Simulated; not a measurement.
**AlNH₃ (quartet): one geometry, many settings at distance Al1–H4 along a hydrogen transfer = 1.914 Å**

Aim: run AlNH₃ (quartet) at one geometry under a spread of methods and options, and see what each costs and gives.

Computed with an electronic-structure code, Gaussian basis. Level: the settings change from run to run.

13 further runs of the same task are left out: 9 for a known fault of the program, 4 that didn't finish.

## 1. The system

The geometry derives from fragments relaxed apart (PBE0/def2-TZVP) and kept rigid, so it is no stationary point. A hydrogen atom is moved between rigid fragments.

5 atoms, charge 0, spin multiplicity 4.

Atoms are counted from 1 here; the program's logs count them from 0.

Bond lengths: Al1–H2 1.586 Å, Al1–H3 1.586 Å, Al1–H4 1.914 Å. Angles: H2–Al1–H3 120.0°, H2–Al1–H4 120.0°, H3–Al1–H4 120.0°.

## 2. CCSD/cc-pVDZ

Contents of in.yaml:

```yaml
crystal:
  periodic: [false, false, false]
  atoms:
    - {symbol: Al, position_ang: [-1.086690, 0.000000, 0.000000]}
    - {symbol: H, position_ang: [-1.879614, 1.373384, 0.000000]}
    - {symbol: H, position_ang: [-1.879614, -1.373384, 0.000000]}
    - {symbol: H, position_ang: [0.827310, 0.000000, 0.000000]}
    - {symbol: N, position_ang: [2.304310, 0.000000, 0.000000]}
basis:
  gaussian: {orbitals: cc-pVDZ}
magnetization: {spin_polarized: true, initial_magnetization: 3}
hamiltonian: {xc: {name: PBE}}
correlation: {method: ccsd, electrons: outside_noble_gas}
```

On the command line:

```bash
> dft run in.yaml --threads 1 --pin off --events-out ev --progress --plain --max-ram 2393MiB
```

Output:

```text
Functional definition: PBE
  name "PBE"
  cite "Perdew, Burke & Ernzerhof, Phys. Rev. Lett. 77, 3865 (1996) doi:10.1103/PhysRevLett.77.3865"
  parent pbe
  parameter kappa = 0.804
  parameter beta = 0.06672455060314922
  exchange = pbe_x(kappa = kappa, mu = beta*pi^2/3)
  correlation = pbe_c(beta = beta)
448 factors; integrals over basis functions are off by at most 1.5e-3 eV
mean field evaluation 1: about -8122.5248 eV, gradient 1.4e1 eV
mean field evaluation 2: about -8122.5221 eV, gradient 1.4e1 eV
mean field evaluation 4: about -8123.7249 eV, gradient 4.9e0 eV
mean field evaluation 8: about -8123.9324 eV, gradient 7.8e-2 eV
mean field evaluation 16: about -8123.9325 eV, gradient 1.9e-6 eV
mean field -8123.93247500 eV, -298.5490118571 hartree, gradient 1.9e-6 eV, S^2 3.758703; 0 other end points of the search recorded, 0 dependent functions left out
6 core orbitals not correlated: weight in the atoms' cores, before any rotation towards them, 1.000 or more for the frozen orbitals, at most 0.000 for the correlated occupied ones
reference -8107.47139366 eV, -297.9440782754 hartree; 7, 4 occupied and 34, 37 virtual orbitals, 448 factors
second order -4.83338882 eV of doubles, -0.37131422 eV of singles
cycle   1  -5.86684081 eV  change   -6.5e-1 eV  update   6.1e-2
cycle   2  -6.09923998 eV  change   -2.3e-1 eV  update   2.4e-2
cycle   3  -6.14737905 eV  change   -4.8e-2 eV  update   1.0e-2
cycle   4  -6.14992142 eV  change   -2.5e-3 eV  update   4.7e-3
cycle   5  -6.15124824 eV  change   -1.3e-3 eV  update   1.9e-3
cycle   6  -6.15111587 eV  change    1.3e-4 eV  update   8.0e-4
cycle   7  -6.15097600 eV  change    1.4e-4 eV  update   2.9e-4
cycle   8  -6.15105388 eV  change   -7.8e-5 eV  update   1.1e-4
cycle   9  -6.15106238 eV  change   -8.5e-6 eV  update   4.8e-5
cycle  10  -6.15104806 eV  change    1.4e-5 eV  update   2.2e-5
cycle  11  -6.15105638 eV  change   -8.3e-6 eV  update   1.0e-5
Total energy: -8113.62245003 eV, -298.1701254279 hartree
```

It took 1.4 s on 1 thread of Arm Neoverse V2, shared host.

From the report: ⟨S²⟩ of the determinant 3.759 (pure quartet: 3.75); correlation -6.1511 eV; T1 0.031; largest double amplitude 0.06. The orbitals are Kohn-Sham ones, so correlation energy and T1 don't compare with those on Hartree-Fock orbitals.

## 3. MP2 on ROHF/6-31G*

in.yaml: that of step 2 with these lines changed.

```diff
@@ -9,5 +9,5 @@
 basis:
-  gaussian: {orbitals: cc-pVDZ}
-magnetization: {spin_polarized: true, initial_magnetization: 3}
-hamiltonian: {xc: {name: PBE}}
-correlation: {method: ccsd, electrons: outside_noble_gas}
+  gaussian: {orbitals: "6-31G*"}
+magnetization: {spin_polarized: false, initial_magnetization: 3}
+correlation: {method: mp2, electrons: all}
+output: {forces: true}
```

Same command.

Output:

```text
Functional definition: HF
  name "HF"
  cite "Fock, Z. Phys. 61, 126 (1930) doi:10.1007/BF01340294"
  parent pbe
  exchange = exact_x
  correlation = 0
396 factors; integrals over basis functions are off by at most 1.1e-3 eV
mean field evaluation 1: about -8105.8237 eV, gradient 9.9e0 eV
mean field evaluation 2: about -8105.8381 eV, gradient 1.0e1 eV
mean field evaluation 4: about -8107.0998 eV, gradient 2.5e0 eV
mean field evaluation 8: about -8107.3323 eV, gradient 4.1e-1 eV
mean field evaluation 16: about -8107.3342 eV, gradient 1.5e-6 eV
mean field -8107.33422489 eV, -297.9390374160 hartree, gradient 1.5e-6 eV, S^2 3.750000; 0 other end points of the search recorded, 0 dependent functions left out
reference -8107.33422489 eV, -297.9390374160 hartree; 13, 10 occupied and 27, 30 virtual orbitals, 396 factors
second order -4.09792316 eV of doubles, -0.13667548 eV of singles
the calculation of the forces begins
Total energy: -8111.56882353 eV, -298.0946560459 hartree
Atom 0 at    -1.086690     0.000000     0.000000 Å, force     1.411381    -0.000000    -0.000000 eV/Å
Atom 1 at    -1.879614     1.373384     0.000000 Å, force     0.006298     0.062584     0.000000 eV/Å
Atom 2 at    -1.879614    -1.373384     0.000000 Å, force     0.006298    -0.062584    -0.000000 eV/Å
Atom 3 at     0.827310     0.000000     0.000000 Å, force    -1.934320    -0.000000     0.000000 eV/Å
Atom 4 at     2.304310     0.000000     0.000000 Å, force     0.510342     0.000000    -0.000000 eV/Å
Dipole moment:    -0.217258     0.000000    -0.000000 e Å
```

It took 0.48 s on 1 thread of Arm Neoverse V2, shared host.

## 4. CCSD(T) on ROHF/6-31++G**

in.yaml: that of step 3 with these lines changed.

```diff
@@ -9,5 +9,6 @@
 basis:
-  gaussian: {orbitals: "6-31G*"}
+  gaussian: {orbitals: "6-31++G**", fitting: {mean_field: def2-universal-jkfit}}
 magnetization: {spin_polarized: false, initial_magnetization: 3}
-correlation: {method: mp2, electrons: all}
-output: {forces: true}
+correlation: {method: ccsd_t, electrons: outside_noble_gas}
+accuracy: high
+scf: {lower_state_search: off}
```

Launched as before.

Output:

```text
Functional definition: HF
  name "HF"
  cite "Fock, Z. Phys. 61, 126 (1930) doi:10.1007/BF01340294"
  parent pbe
  exchange = exact_x
  correlation = 0
these checks for a lower state are left out or cut short: stability, starts, cluster_reference, orbital_swaps, neighbouring_geometries, increment
259 factors; integrals over basis functions are off by at most 3.8e-1 eV
mean field evaluation 1: about -8105.8695 eV, gradient 1.0e1 eV
mean field evaluation 2: about -8107.0471 eV, gradient 4.2e0 eV
mean field evaluation 4: about -8107.3857 eV, gradient 1.7e0 eV
mean field evaluation 8: about -8107.5026 eV, gradient 6.0e-4 eV
mean field -8107.50261328 eV, -297.9452255753 hartree, gradient 3.0e-8 eV, S^2 3.750000; 0 other end points of the search recorded, 0 dependent functions left out
6 core orbitals not correlated: weight in the atoms' cores, before any rotation towards them, 1.000 or more for the frozen orbitals, at most 0.000 for the correlated occupied ones
reference -8107.50261328 eV, -297.9452255753 hartree; 7, 4 occupied and 47, 50 virtual orbitals, 259 factors
second order -4.36425088 eV of doubles, -0.14199353 eV of singles
cycle   1  -5.26830804 eV  change   -7.6e-1 eV  update   7.5e-2
cycle   2  -5.60399939 eV  change   -3.4e-1 eV  update   3.6e-2
cycle   3  -5.64089814 eV  change   -3.7e-2 eV  update   1.8e-2
cycle   4  -5.64365019 eV  change   -2.8e-3 eV  update   8.9e-3
cycle   5  -5.64747666 eV  change   -3.8e-3 eV  update   3.6e-3
cycle   6  -5.64911035 eV  change   -1.6e-3 eV  update   1.3e-3
cycle   7  -5.64926556 eV  change   -1.6e-4 eV  update   5.2e-4
cycle   8  -5.64941001 eV  change   -1.4e-4 eV  update   2.4e-4
cycle   9  -5.64945898 eV  change   -4.9e-5 eV  update   1.1e-4
cycle  10  -5.64945679 eV  change    2.2e-6 eV  update   4.0e-5
cycle  11  -5.64947196 eV  change   -1.5e-5 eV  update   1.5e-5
cycle  12  -5.64947158 eV  change    3.8e-7 eV  update   5.2e-6
cycle  13  -5.64947105 eV  change    5.2e-7 eV  update   2.1e-6
cycle  14  -5.64946855 eV  change    2.5e-6 eV  update   8.4e-7
cycle  15  -5.64946763 eV  change    9.2e-7 eV  update   3.0e-7
cycle  16  -5.64946749 eV  change    1.4e-7 eV  update   1.2e-7
cycle  17  -5.64946754 eV  change   -4.5e-8 eV  update   6.2e-8
cycle  18  -5.64946757 eV  change   -2.9e-8 eV  update   3.6e-8
cycle  19  -5.64946758 eV  change   -7.9e-9 eV  update   2.2e-8
cycle  20  -5.64946756 eV  change    1.8e-8 eV  update   3.8e-8
cycle  21  -5.64946756 eV  change    2.3e-9 eV  update   1.2e-8
cycle  22  -5.64946756 eV  change   -2.0e-9 eV  update   4.2e-9
cycle  23  -5.64946756 eV  change  -7.7e-10 eV  update   1.7e-9
cycle  24  -5.64946756 eV  change   2.9e-10 eV  update  6.3e-10
perturbative correction -0.10183603 eV, -0.0037424050 hartree
Total energy: -8113.25391686 eV, -298.1565820837 hartree
Checks for a lower state left out: stability, starts, cluster_reference, orbital_swaps, neighbouring_geometries, increment
```

Wall time 1.6 s (1 thread of Arm Neoverse V2, shared host).

From the report: correlation -5.7513 eV; T1 0.042; largest double amplitude 0.04.

## 5. CCSDT(Q)/B on UHF/STO-3G

Contents of in.yaml:

```yaml
crystal:
  periodic: [false, false, false]
  atoms:
    - {symbol: Al, position_ang: [-1.086690, 0.000000, 0.000000]}
    - {symbol: H, position_ang: [-1.879614, 1.373384, 0.000000]}
    - {symbol: H, position_ang: [-1.879614, -1.373384, 0.000000]}
    - {symbol: H, position_ang: [0.827310, 0.000000, 0.000000]}
    - {symbol: N, position_ang: [2.304310, 0.000000, 0.000000]}
basis:
  gaussian: {orbitals: STO-3G}
magnetization: {spin_polarized: true, initial_magnetization: 3}
correlation: {method: ccsdt_q_b, electrons: valence, diis_vectors: 2}
scf: {omitted_lower_state_checks: [cluster_reference]}
output: {forces: true}
```

Same command.

Output:

```text
Functional definition: HF
  name "HF"
  cite "Fock, Z. Phys. 61, 126 (1930) doi:10.1007/BF01340294"
  parent pbe
  exchange = exact_x
  correlation = 0
these checks for a lower state are left out or cut short: cluster_reference
267 factors; integrals over basis functions are off by at most 4.8e-8 eV
mean field evaluation 1: about -8008.0081 eV, gradient 1.1e1 eV
mean field evaluation 2: about -8008.0397 eV, gradient 1.0e1 eV
mean field evaluation 4: about -8009.7147 eV, gradient 2.3e0 eV
mean field evaluation 8: about -8009.8345 eV, gradient 8.2e-2 eV
mean field -8009.83470454 eV, -294.3559961311 hartree, gradient 3.3e-6 eV, S^2 3.842894; 0 other end points of the search recorded, 0 dependent functions left out
6 core orbitals not correlated: weight in the atoms' cores, before any rotation towards them, 0.999 or more for the frozen orbitals, at most 0.000 for the correlated occupied ones
reference -8009.83470454 eV, -294.3559961311 hartree; 7, 4 occupied and 4, 7 virtual orbitals, 267 factors
second order -1.04482781 eV of doubles, -0.00000000 eV of singles
cycle   1  -1.41570015 eV  change   -3.7e-1 eV  update   6.2e-2
cycle   2  -1.72056474 eV  change   -3.0e-1 eV  update   3.4e-2
cycle   3  -1.76981819 eV  change   -4.9e-2 eV  update   1.3e-2
cycle   4  -1.78099745 eV  change   -1.1e-2 eV  update   4.3e-3
cycle   5  -1.78300139 eV  change   -2.0e-3 eV  update   2.5e-3
cycle   6  -1.78544020 eV  change   -2.4e-3 eV  update   1.7e-3
cycle   7  -1.78620540 eV  change   -7.7e-4 eV  update   1.1e-3
cycle   8  -1.78612110 eV  change    8.4e-5 eV  update   6.6e-4
cycle   9  -1.78583675 eV  change    2.8e-4 eV  update   4.1e-4
cycle  10  -1.78557673 eV  change    2.6e-4 eV  update   2.4e-4
cycle  11  -1.78533260 eV  change    2.4e-4 eV  update   1.5e-4
cycle  12  -1.78508672 eV  change    2.5e-4 eV  update   1.1e-4
cycle  13  -1.78495475 eV  change    1.3e-4 eV  update   8.7e-5
cycle  14  -1.78485327 eV  change    1.0e-4 eV  update   6.7e-5
cycle  15  -1.78477597 eV  change    7.7e-5 eV  update   5.9e-5
cycle  16  -1.78476779 eV  change    8.2e-6 eV  update   3.7e-5
cycle  17  -1.78478112 eV  change   -1.3e-5 eV  update   2.4e-5
cycle  18  -1.78479524 eV  change   -1.4e-5 eV  update   2.6e-5
cycle  19  -1.78480672 eV  change   -1.1e-5 eV  update   1.4e-5
cycle  20  -1.78481828 eV  change   -1.2e-5 eV  update   6.7e-6
cycle  21  -1.78482621 eV  change   -7.9e-6 eV  update   7.0e-6
cycle  22  -1.78483031 eV  change   -4.1e-6 eV  update   4.3e-6
cycle  23  -1.78483387 eV  change   -3.6e-6 eV  update   4.0e-6
cycle  24  -1.78483470 eV  change   -8.3e-7 eV  update   3.4e-6
cycle  25  -1.78483406 eV  change    6.4e-7 eV  update   1.2e-6
cycle  26  -1.78483330 eV  change    7.7e-7 eV  update   1.3e-6
cycle  27  -1.78483274 eV  change    5.5e-7 eV  update   9.8e-7
cycle  28  -1.78483228 eV  change    4.6e-7 eV  update   3.6e-7
perturbative correction -0.00023022 eV, -0.0000084605 hartree
the calculation of the forces begins
Total energy: -8011.61976705 eV, -294.4215959681 hartree
Atom 0 at    -1.086690     0.000000     0.000000 Å, force     1.707825    -0.000000     0.000000 eV/Å
Atom 1 at    -1.879614     1.373384     0.000000 Å, force     0.665495    -1.319997    -0.000000 eV/Å
Atom 2 at    -1.879614    -1.373384     0.000000 Å, force     0.665495     1.319997     0.000000 eV/Å
Atom 3 at     0.827310     0.000000     0.000000 Å, force    -3.848674     0.000000    -0.000000 eV/Å
Atom 4 at     2.304310     0.000000     0.000000 Å, force     0.809860     0.000000     0.000000 eV/Å
Dipole moment:    -0.071477    -0.000000     0.000000 e Å
Checks for a lower state left out: cluster_reference
```

Run time: 7 s. Hardware: 1 thread of Arm Neoverse V2, shared host.

From the report: ⟨S²⟩ of the determinant 3.843 (pure quartet: 3.75); correlation -1.7851 eV; T1 0.017; largest double amplitude 0.11.

## 6. The runs in one table

Where basis and cores are those of an earlier UCCSDT(Q)/cc-pVDZ run (-8113.8520 eV), and the state is the same kind, the miss against it is given.

| level | correlated | functions | energy (eV) | from UCCSDT(Q) (meV) | time |
| --- | --- | --- | --- | --- | --- |
| CCSD/cc-pVDZ (on PBE orbitals) | outside noble gas | 47 | -8113.6225 | 229.5 | 1.4 s |
| MP2 on ROHF/6-31G* | all | 40 | -8111.5688 |  | 0.48 s |
| CCSD(T) on ROHF/6-31++G** | outside noble gas | 60 | -8113.2539 |  | 1.6 s |
| CCSDT(Q)/B on UHF/STO-3G | valence | 17 | -8011.6198 |  | 7 s |

## 7. Outcome

| quantity | value |
| --- | --- |
| runs | 4 |
| quickest | MP2 on ROHF/6-31G*, 0.48 s |
| slowest | CCSDT(Q)/B on UHF/STO-3G, 7 s |

What this shows: Total energies in different bases, with other cores or another treatment of relativity can't be set against each other. CCSDT(Q)/B on UHF/STO-3G took 15 times as long as MP2 on ROHF/6-31G*; the jobs differ in more than the method. Cores frozen from Kohn-Sham orbitals shift the total energy.
